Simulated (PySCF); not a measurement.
Molecule: SMILES C1CS1, C2H4S.

Atom-mapped SMILES (the numbers label the heavy atoms): `[CH2:1]1[CH2:2][S:3]1`. Hydrogens are named by the atom that carries them.

Spin–spin couplings on one PBE0-D3(BJ)/def2-SVP geometry, PySCF 2.14.0 with density-fitted response routines, gas phase, non-relativistic, equivalent pairs averaged; isotopes ¹³C, ¹H; basis pcJ-1.

Reference values (Hz): ¹J(C1,H(C1)) = 170.5 (measured; liquid or solution (compiled); Buevich, Sauri, Parella, De Tommasi, Bifulco, Williamson, Martin, Chem. Commun. 2019 (ESI)).

Q: How do the couplings (Hz) change with the functional? Times are CPU seconds on shared hosts with different chips, so compare them loosely.

A: 
```
functional  functions  ¹J(C1,H(C1))  abs. error  core-s
        HF        125         213.1        42.6     4.4
       LDA        125         139.2        31.3       4
       PBE        125         163.9         6.6     6.9
       KT2        125         176.2         5.7     7.4
     B3LYP        125         178.3         7.8     8.5
      PBE0        125         168.9         1.6     8.5
     B97-2        125         162.1         8.4     7.3
 BHandHLYP        125         190.4        19.9     8.4
 CAM-B3LYP        125         175.4         4.9      10
```

Errors compare magnitudes, without vibrational corrections. Closest: PBE0; furthest: HF.

Hardware used for the timed runs behind this: one thread of Arm Neoverse V1 (where recorded). Some machines were shared with other jobs.
